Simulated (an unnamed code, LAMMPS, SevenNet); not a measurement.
# TO(Γ) frequency of rock-salt BaO: levels of theory against measurement

Reference value: 146 cm⁻¹ (measured, temperature not stated, not corrected to a static lattice; as tabulated in Roshan et al. (2021), arXiv:2110.13857).

```csv
level (code),value (cm⁻¹),cell (Å³/atom)
"ionic model bush1994 (shell model, LAMMPS)",259,20.74
"ionic model lewis1985c (shell model, LAMMPS)",141,21.11
"ionic model pedone2006 (rigid ions, LAMMPS)",272,20.81
SevenNet-l3i5 (SevenNet),…,22.09
LDA (unnamed code),…,20.06
PBE (unnamed code),71,21.65
```

Problem. Complete the blanks.

Solution. 
- SevenNet-l3i5 (SevenNet), value (cm⁻¹): 105
- LDA (unnamed code), value (cm⁻¹): 86

Differences against the reference: ionic model bush1994 +77 %, ionic model lewis1985c -3.4 %, ionic model pedone2006 +86 %, SevenNet-l3i5 -28 %, LDA -41 %, PBE -51 %.

Leaving aside ionic model bush1994, ionic model lewis1985c, ionic model pedone2006, which can be fitted to such values or carry a doubt: All these levels miss by at least 28 %, so none is called best. The nearest of them, SevenNet-l3i5, is off by 28 %. Of all the rows, only the ionic model lewis1985c lands within 10 %.

The measured value isn't corrected to a static lattice, so vibrations enter the comparison.  Each level is taken at its own relaxed cell. The unnamed code's density-functional and Hartree–Fock values are scalar-relativistic unless marked +SOC, with PAW data made under PBE.

Empirical potentials (ionic model bush1994, ionic model lewis1985c, ionic model pedone2006) are fitted to chosen data, which need not cover the solid at hand: agreement can be built in, and what lay outside the fit can be far off. Machine-learned potentials (SevenNet-l3i5) are trained on DFT data, which may include these solids.

Differences are worked out from the printed values.
